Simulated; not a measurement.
**BSiHO (triplet): correlated methods under varied settings**

Aim: run BSiHO (triplet) at one geometry under a spread of methods and options, and see what each costs and gives.

Method: the settings change from run to run; program: unnamed code, Gaussian basis.

14 further runs of the same task are left out: 6 that didn't finish, 8 set aside as unsound or not needed. Runs told in other sessions of the task aren't counted.

**1. The system**

The geometry is a PBE0/def2-TZVP stationary point (not a proven minimum) of the parent state, kept for this charge and spin.

4 atoms, charge 0, spin multiplicity 3.

Atoms are counted from 1 here; the program's logs count them from 0.

Bond lengths: O1–B2 1.205 Å, B2–Si3 2.031 Å, Si3–H4 1.522 Å. Angles: O1–B2–Si3 175.7°, B2–Si3–H4 89.5°.

**2. CCSD(T) on UHF/6-31G**

The input, in.yaml:

```yaml
crystal:
  periodic: [false, false, false]
  atoms:
    - {symbol: O, position_ang: [0.000000, 0.023096, 1.916557]}
    - {symbol: B, position_ang: [0.000000, 0.040635, 0.711413]}
    - {symbol: Si, position_ang: [0.000000, -0.080455, -1.315687]}
    - {symbol: H, position_ang: [0.000000, 1.439380, -1.392054]}
basis:
  gaussian: {orbitals: 6-31G}
magnetization: {spin_polarized: true, initial_magnetization: 2}
hamiltonian: {pseudopotentials: {relativity: scalar}}
correlation: {method: ccsd_t, electrons: all}
```

Started as:

```sh
$ dft run in.yaml --threads 1 --pin off --events-out ev --progress --plain --max-ram 2393MiB
```

Log, shortened:

```text
Functional definition: HF
  name "HF"
  cite "Fock, Z. Phys. 61, 126 (1930) doi:10.1007/BF01340294"
  parent pbe
[...]
376 factors; integrals over basis functions are off by at most 2.1e-4 eV
[...]
mean field -10599.88497464 eV, -389.5385879581 hartree, gradient 1.7e-6 eV, S^2 2.010859; 4 other end points of the search recorded, 0 dependent functions left out
determinant -10599.88497464 eV, -389.5385879581 hartree, with singles and doubles -10606.28937832 eV, -389.7739454520 hartree
determinant -10596.59539866 eV, -389.4176982704 hartree, with singles and doubles -10601.98503878 eV, -389.6157638917 hartree
determinant -10596.50403850 eV, -389.4143408465 hartree, with singles and doubles -10603.23355150 eV, -389.6616458878 hartree
reference -10599.88497464 eV, -389.5385879581 hartree; 15, 13 occupied and 18, 20 virtual orbitals, 376 factors
second order -6.13941690 eV of doubles, -0.00000000 eV of singles
cycle   1  -6.40538737 eV  change   -9.8e-4 eV  update   1.3e-3
[...]
cycle   6  -6.40591676 eV  change    5.1e-6 eV  update   2.5e-5
perturbative correction -0.22945968 eV, -0.0084324877 hartree
Total energy: -10606.52035108 eV, -389.7824335446 hartree
Relativity: scalar
```

Run time: 3.4 s. Hardware: 1 thread of Arm Neoverse V1, shared host.

From the report: ⟨S²⟩ of the determinant 2.011 (pure triplet: 2.00); correlation -6.6354 eV; T1 0.017; largest double amplitude 0.07.

**3. BCCD on ROHF/cc-pVDZ**

The input, in.yaml:

```yaml
crystal:
  periodic: [false, false, false]
  atoms:
    - {symbol: O, position_ang: [0.000000, 0.023096, 1.916557]}
    - {symbol: B, position_ang: [0.000000, 0.040635, 0.711413]}
    - {symbol: Si, position_ang: [0.000000, -0.080455, -1.315687]}
    - {symbol: H, position_ang: [0.000000, 1.439380, -1.392054]}
basis:
  gaussian: {orbitals: cc-pVDZ}
magnetization: {spin_polarized: false, initial_magnetization: 2}
correlation: {method: bccd, electrons: valence}
scf: {omitted_lower_state_checks: [cluster_reference]}
output: {forces: true}
```

The command is unchanged.

Log, shortened:

```text
Functional definition: HF
  name "HF"
  cite "Fock, Z. Phys. 61, 126 (1930) doi:10.1007/BF01340294"
  parent pbe
[...]
488 factors; integrals over basis functions are off by at most 1.2e-3 eV
[...]
mean field -10586.00931883 eV, -389.0286670121 hartree, gradient 7.1e-6 eV, S^2 2.000000; 0 other end points of the search recorded, 0 dependent functions left out
7 core orbitals not correlated: weight in the atoms' cores, before any rotation towards them, 1.000 or more for the frozen orbitals, at most 0.000 for the correlated occupied ones
reference -10586.00931883 eV, -389.0286670121 hartree; 8, 6 occupied and 36, 38 virtual orbitals, 488 factors
second order -8.80168891 eV of doubles, -0.03385600 eV of singles
cycle   1  -8.88292364 eV  change   -4.7e-2 eV  update   1.2e-1
[...]
cycle  17  -9.34513156 eV  change   -1.4e-6 eV  update   2.2e-6
[...]
Total energy: -10595.35445038 eV, -389.3720942624 hartree
Atom 0 at     0.000000     0.023096     1.916557 Å, force     0.000000     0.324409     0.678437 eV/Å
Atom 1 at     0.000000     0.040635     0.711413 Å, force    -0.000000    -1.442883    -1.045128 eV/Å
Atom 2 at     0.000000    -0.080455    -1.315687 Å, force    -0.000000     1.455890     1.547234 eV/Å
Atom 3 at     0.000000     1.439380    -1.392054 Å, force    -0.000000    -0.337417    -1.180542 eV/Å
Dipole moment:     0.000000    -0.091557    -0.734627 e Å
Checks for a lower state left out: cluster_reference
```

Wall time 7 s (1 thread of Arm Neoverse V1, shared host).

From the report: correlation -9.3451 eV; largest double amplitude 0.05.

**4. BCCD(T) on UHF/6-31G**

The input, in.yaml:

```yaml
crystal:
  periodic: [false, false, false]
  atoms:
    - {symbol: O, position_ang: [0.000000, 0.023096, 1.916557]}
    - {symbol: B, position_ang: [0.000000, 0.040635, 0.711413]}
    - {symbol: Si, position_ang: [0.000000, -0.080455, -1.315687]}
    - {symbol: H, position_ang: [0.000000, 1.439380, -1.392054]}
basis:
  gaussian: {orbitals: 6-31G}
magnetization: {spin_polarized: true, initial_magnetization: 2}
correlation: {method: bccd_t, electrons: all}
```

Launched as before.

Log, shortened:

```text
Functional definition: HF
  name "HF"
  cite "Fock, Z. Phys. 61, 126 (1930) doi:10.1007/BF01340294"
  parent pbe
[...]
373 factors; integrals over basis functions are off by at most 2.1e-4 eV
[...]
mean field -10583.55756716 eV, -388.9385668001 hartree, gradient 1.7e-6 eV, S^2 2.011086; 4 other end points of the search recorded, 0 dependent functions left out
determinant -10583.55756716 eV, -388.9385668001 hartree, with singles and doubles -10589.96102436 eV, -389.1738895118 hartree
determinant -10580.24946114 eV, -388.8169961462 hartree, with singles and doubles -10585.64071562 eV, -389.0151210942 hartree
determinant -10580.15835891 eV, -388.8136482012 hartree, with singles and doubles -10586.88920928 eV, -389.0610023897 hartree
reference -10583.55756716 eV, -388.9385668001 hartree; 15, 13 occupied and 18, 20 virtual orbitals, 373 factors
second order -6.13881024 eV of doubles, -0.00000000 eV of singles
cycle   1  -6.35605766 eV  change    4.7e-2 eV  update   2.6e-2
[...]
cycle   9  -6.35714636 eV  change   -2.4e-5 eV  update   2.6e-5
perturbative correction -0.28094737 eV, -0.0103246253 hartree
Total energy: -10590.19566089 eV, -389.1825122451 hartree
```

Wall time 3.8 s (1 thread of Arm Neoverse V1, shared host).

From the report: ⟨S²⟩ of the determinant 2.011 (pure triplet: 2.00); correlation -6.6381 eV; largest double amplitude 0.07.

**5. CCSD on ROHF/cc-pVDZ**

Changes to in.yaml since step 4:

```diff
@@ -8,4 +8,4 @@
 basis:
-  gaussian: {orbitals: 6-31G}
-magnetization: {spin_polarized: true, initial_magnetization: 2}
-correlation: {method: bccd_t, electrons: all}
+  gaussian: {orbitals: cc-pVDZ}
+magnetization: {spin_polarized: false, initial_magnetization: 2}
+correlation: {method: ccsd, electrons: valence}
```

Launched as before.

Log, shortened:

```text
Functional definition: HF
  name "HF"
  cite "Fock, Z. Phys. 61, 126 (1930) doi:10.1007/BF01340294"
  parent pbe
[...]
488 factors; integrals over basis functions are off by at most 1.2e-3 eV
[...]
mean field -10586.00931883 eV, -389.0286670121 hartree, gradient 7.1e-6 eV, S^2 2.000000; 1 other end points of the search recorded, 0 dependent functions left out
[...]
determinant -10586.00931883 eV, -389.0286670121 hartree, with singles and doubles -10595.39569426 eV, -389.3736099470 hartree
determinant -10582.84839669 eV, -388.9125052659 hartree, with singles and doubles -10591.59486184 eV, -389.2339319317 hartree
7 core orbitals not correlated: weight in the atoms' cores, before any rotation towards them, 1.000 or more for the frozen orbitals, at most 0.000 for the correlated occupied ones
reference -10586.00931883 eV, -389.0286670121 hartree; 8, 6 occupied and 36, 38 virtual orbitals, 488 factors
second order -8.80168891 eV of doubles, -0.03385600 eV of singles
cycle   1  -9.38788328 eV  change   -1.5e-3 eV  update   1.7e-3
[...]
cycle  10  -9.38843432 eV  change   -1.0e-5 eV  update   5.4e-6
Total energy: -10595.39775315 eV, -389.3736856097 hartree
```

It took 3.2 s on 1 thread of Arm Neoverse V1, shared host.

From the report: correlation -9.3884 eV; T1 0.026; largest double amplitude 0.05.

**6. CASCI(2,3)/STO-3G**

Changes to in.yaml since step 5:

```diff
@@ -8,4 +8,4 @@
 basis:
-  gaussian: {orbitals: cc-pVDZ}
+  gaussian: {orbitals: STO-3G}
 magnetization: {spin_polarized: false, initial_magnetization: 2}
-correlation: {method: ccsd, electrons: valence}
+correlation: {active_space: {window: {electrons: 2, orbitals: 3}, fixed_orbitals: true}}
```

Launched as before.

Log:

```text
Functional definition: HF
  name "HF"
  cite "Fock, Z. Phys. 61, 126 (1930) doi:10.1007/BF01340294"
  parent pbe
  exchange = exact_x
  correlation = 0
244 factors; integrals over basis functions are off by at most 9.8e-5 eV
mean field evaluation 1: about -10453.3627 eV, gradient 3.2e1 eV
mean field evaluation 2: about -10453.3941 eV, gradient 3.2e1 eV
mean field evaluation 4: about -10458.0043 eV, gradient 3.6e0 eV
mean field evaluation 8: about -10458.1645 eV, gradient 6.0e-5 eV
mean field evaluation 16: about -10454.2958 eV, gradient 5.4e-3 eV
mean field -10458.16083941 eV, -384.3303220523 hartree, gradient 1.4e-6 eV, S^2 2.000000; 2 other end points of the search recorded, 0 dependent functions left out
reference -10458.16083941 eV, -384.3303220523 hartree; 15, 13 occupied and 5, 7 virtual orbitals, 244 factors
state -10458.16083941 eV, -384.3303220523 hartree
Total energy: -10458.16083941 eV, -384.3303220523 hartree
```

Run time: 0.15 s. Hardware: 1 thread of Arm Neoverse V1, shared host.

From the report: 4 determinants; active occupations 1.00, 1.00, 0.00. With so small a space the active step adds no correlation: the energy is the mean field's.

**7. MP2 on ROHF/def2-SVP**

Changes to in.yaml since step 6:

```diff
@@ -8,4 +8,4 @@
 basis:
-  gaussian: {orbitals: STO-3G}
+  gaussian: {orbitals: def2-SVP}
 magnetization: {spin_polarized: false, initial_magnetization: 2}
-correlation: {active_space: {window: {electrons: 2, orbitals: 3}, fixed_orbitals: true}}
+correlation: {method: mp2, electrons: valence}
```

Launched as before.

Log, shortened:

```text
Functional definition: HF
  name "HF"
  cite "Fock, Z. Phys. 61, 126 (1930) doi:10.1007/BF01340294"
  parent pbe
[...]
491 factors; integrals over basis functions are off by at most 1.2e-3 eV
[...]
mean field -10581.12652163 eV, -388.8492275246 hartree, gradient 4.3e-6 eV, S^2 2.000000; 0 other end points of the search recorded, 0 dependent functions left out
[...]
7 core orbitals not correlated: weight in the atoms' cores, before any rotation towards them, 1.000 or more for the frozen orbitals, at most 0.000 for the correlated occupied ones
reference -10581.12652163 eV, -388.8492275246 hartree; 8, 6 occupied and 36, 38 virtual orbitals, 491 factors
second order -8.76779514 eV of doubles, -0.03337167 eV of singles
Total energy: -10589.92768844 eV, -389.1726644393 hartree
```

Run time: 1 s. Hardware: 1 thread of Arm Neoverse V1, shared host.

**8. MP2 on ROHF/6-31G**

Changes to in.yaml since step 7:

```diff
@@ -8,4 +8,5 @@
 basis:
-  gaussian: {orbitals: def2-SVP}
+  gaussian: {orbitals: 6-31G, fitting: {mean_field: def2-universal-jkfit}, point_charges: [{charge: -1.00, position_ang: [2.688, 0.408, 0.395]}]}
 magnetization: {spin_polarized: false, initial_magnetization: 2}
-correlation: {method: mp2, electrons: valence}
+correlation: {method: mp2, electrons: outside_noble_gas}
+accuracy: high
```

Same command.

Log:

```text
Functional definition: HF
  name "HF"
  cite "Fock, Z. Phys. 61, 126 (1930) doi:10.1007/BF01340294"
  parent pbe
  exchange = exact_x
  correlation = 0
298 factors; integrals over basis functions are off by at most 8.9e-2 eV
mean field evaluation 1: about -10579.2022 eV, gradient 4.2e1 eV
mean field evaluation 2: about -10575.3889 eV, gradient 5.5e1 eV
mean field evaluation 4: about -10584.0589 eV, gradient 1.3e0 eV
mean field evaluation 8: about -10584.0737 eV, gradient 1.0e-8 eV
mean field evaluation 16: about -10582.5399 eV, gradient 4.4e0 eV
mean field -10584.07369645 eV, -388.9575342017 hartree, gradient 1.0e-8 eV, S^2 2.000000; 2 other end points of the search recorded, 0 dependent functions left out
mean field evaluation 32: about -10583.9847 eV, gradient 3.1e0 eV
7 core orbitals not correlated: weight in the atoms' cores, before any rotation towards them, 1.000 or more for the frozen orbitals, at most 0.000 for the correlated occupied ones
reference -10584.07369645 eV, -388.9575342017 hartree; 8, 6 occupied and 18, 20 virtual orbitals, 298 factors
second order -5.89189464 eV of doubles, -0.01954866 eV of singles
Total energy: -10589.98513975 eV, -389.1747757361 hartree
```

It took 0.48 s on 1 thread of Arm Neoverse V1, shared host.

**9. CASCI(12,7)/6-31G**

The input, in.yaml:

```yaml
crystal:
  periodic: [false, false, false]
  atoms:
    - {symbol: O, position_ang: [0.000000, 0.023096, 1.916557]}
    - {symbol: B, position_ang: [0.000000, 0.040635, 0.711413]}
    - {symbol: Si, position_ang: [0.000000, -0.080455, -1.315687]}
    - {symbol: H, position_ang: [0.000000, 1.439380, -1.392054]}
basis:
  gaussian: {orbitals: 6-31G}
magnetization: {spin_polarized: false, initial_magnetization: 2}
correlation: {active_space: {window: {electrons: 12, orbitals: 7}, fixed_orbitals: true, states: [{multiplicity: 3, weights: [0.5, 1]}], root: 0}}
accuracy: high
output: {forces: true}
```

The command is unchanged.

Log, shortened:

```text
Functional definition: HF
  name "HF"
  cite "Fock, Z. Phys. 61, 126 (1930) doi:10.1007/BF01340294"
  parent pbe
[...]
697 factors; integrals over basis functions are off by at most 4.2e-9 eV
[...]
mean field -10583.51744627 eV, -388.9370923848 hartree, gradient 1.4e-8 eV, S^2 2.000000; 0 other end points of the search recorded, 0 dependent functions left out
reference -10583.51744627 eV, -388.9370923848 hartree; 15, 13 occupied and 18, 20 virtual orbitals, 697 factors
state -10583.51801267 eV, -388.9371131993 hartree
state -10579.09189284 eV, -388.7744562959 hartree
[...]
Total energy: -10583.51801267 eV, -388.9371131993 hartree
Atom 0 at     0.000000     0.023096     1.916557 Å, force    -0.000000     0.379946     0.035145 eV/Å
Atom 1 at     0.000000     0.040635     0.711413 Å, force     0.000000    -1.616283    -0.410824 eV/Å
Atom 2 at     0.000000    -0.080455    -1.315687 Å, force     0.000000     1.681015     1.670703 eV/Å
Atom 3 at     0.000000     1.439380    -1.392054 Å, force     0.000000    -0.444677    -1.295025 eV/Å
Dipole moment:     0.000000    -0.140322    -0.955434 e Å
```

Run time: 1.1 s. Hardware: 1 thread of Arm Neoverse V1, shared host.

From the report: 20 determinants; active occupations (of the averaged states) 2.00, 2.00, 2.00, 2.00, 1.67, 1.33, 1.00.

**10. BCCD(T)/cc-pVDZ**

The input, in.yaml:

```yaml
crystal:
  periodic: [false, false, false]
  atoms:
    - {symbol: O, position_ang: [0.000000, 0.023096, 1.916557]}
    - {symbol: B, position_ang: [0.000000, 0.040635, 0.711413]}
    - {symbol: Si, position_ang: [0.000000, -0.080455, -1.315687]}
    - {symbol: H, position_ang: [0.000000, 1.439380, -1.392054]}
basis:
  gaussian: {orbitals: cc-pVDZ}
magnetization: {spin_polarized: true, initial_magnetization: 2}
hamiltonian: {xc: {name: PBE0}}
correlation: {method: bccd_t, electrons: outside_noble_gas}
scf: {lower_state_search: full}
output: {forces: true}
```

Launched as before.

Log, shortened:

```text
Functional definition: PBE0
  name "PBE0"
  cite "Adamo & Barone, J. Chem. Phys. 110, 6158 (1999) doi:10.1063/1.478522"
  cite "Perdew, Burke & Ernzerhof, Phys. Rev. Lett. 77, 3865 (1996) doi:10.1103/PhysRevLett.77.3865"
  parent pbe
[...]
488 factors; integrals over basis functions are off by at most 1.2e-3 eV
[...]
mean field -10608.90171097 eV, -389.8699469063 hartree, gradient 6.3e-6 eV, S^2 2.003637; 4 other end points of the search recorded, 0 dependent functions left out
7 core orbitals not correlated: weight in the atoms' cores, before any rotation towards them, 1.000 or more for the frozen orbitals, at most 0.000 for the correlated occupied ones
reference -10585.60838154 eV, -389.0139328384 hartree; 8, 6 occupied and 36, 38 virtual orbitals, 488 factors
second order -9.36025629 eV of doubles, -0.29564638 eV of singles
cycle   1  -9.14663685 eV  change    4.9e-1 eV  update   1.4e-1
[...]
cycle  16  -9.68897072 eV  change    2.9e-7 eV  update   1.5e-6
perturbative correction -0.39426476 eV, -0.0144889628 hartree
[...]
Total energy: -10595.69161701 eV, -389.3844849075 hartree
Atom 0 at     0.000000     0.023096     1.916557 Å, force    -0.000000     0.304053     1.423791 eV/Å
Atom 1 at     0.000000     0.040635     0.711413 Å, force     0.000000    -1.401825    -1.781138 eV/Å
Atom 2 at     0.000000    -0.080455    -1.315687 Å, force     0.000000     1.382554     1.521208 eV/Å
Atom 3 at     0.000000     1.439380    -1.392054 Å, force     0.000000    -0.284782    -1.163861 eV/Å
Dipole moment:    -0.000000    -0.088856    -0.698530 e Å
```

Run time: 15 s. Hardware: 1 thread of Arm Neoverse V1, shared host.

From the report: ⟨S²⟩ of the determinant 2.004 (pure triplet: 2.00); correlation -10.0832 eV; largest double amplitude 0.05.

**11. All runs side by side**

Where basis and cores are those of an earlier UCCSDT(Q)/cc-pVDZ run (-10595.8143 eV), and the records show the same count of frozen orbitals and kind of state, the miss against it is given; a blank cell means that this couldn't be shown.

| level | correlated | functions | energy (eV) | from UCCSDT(Q) (meV) | time |
| --- | --- | --- | --- | --- | --- |
| CCSD(T) on UHF/6-31G (relativity set) | all | 33 | -10606.5204 |  | 3.4 s |
| BCCD on ROHF/cc-pVDZ | valence | 51 | -10595.3545 | 459.9 | 7 s |
| BCCD(T) on UHF/6-31G | all | 33 | -10590.1957 |  | 3.8 s |
| CCSD on ROHF/cc-pVDZ | valence | 51 | -10595.3978 | 416.6 | 3.2 s |
| CASCI(2,3)/STO-3G |  | 20 | -10458.1608 |  | 0.15 s |
| MP2 on ROHF/def2-SVP | valence | 51 | -10589.9277 |  | 1 s |
| MP2 on ROHF/6-31G (beside a point charge) | outside noble gas | 33 | -10589.9851 |  | 0.48 s |
| CASCI(12,7)/6-31G (lowest root of an average) |  | 33 | -10583.5180 |  | 1.1 s |
| BCCD(T)/cc-pVDZ (on PBE0 orbitals) | outside noble gas | 51 | -10595.6916 | 122.7 | 15 s |

**12. Results**

| quantity | value |
| --- | --- |
| runs | 9 |
| quickest | CASCI(2,3)/STO-3G, 0.15 s |
| slowest | BCCD(T)/cc-pVDZ (on PBE0 orbitals), 15 s |

Total energies in different bases, with other cores or another treatment of relativity can't be set against each other. BCCD(T)/cc-pVDZ (on PBE0 orbitals) took 100 times as long as CASCI(2,3)/STO-3G; the jobs differ in more than the method. Among the correlated runs with a miss given, it spans +123 to +460 meV. Cores frozen from Kohn-Sham orbitals shift the total energy.
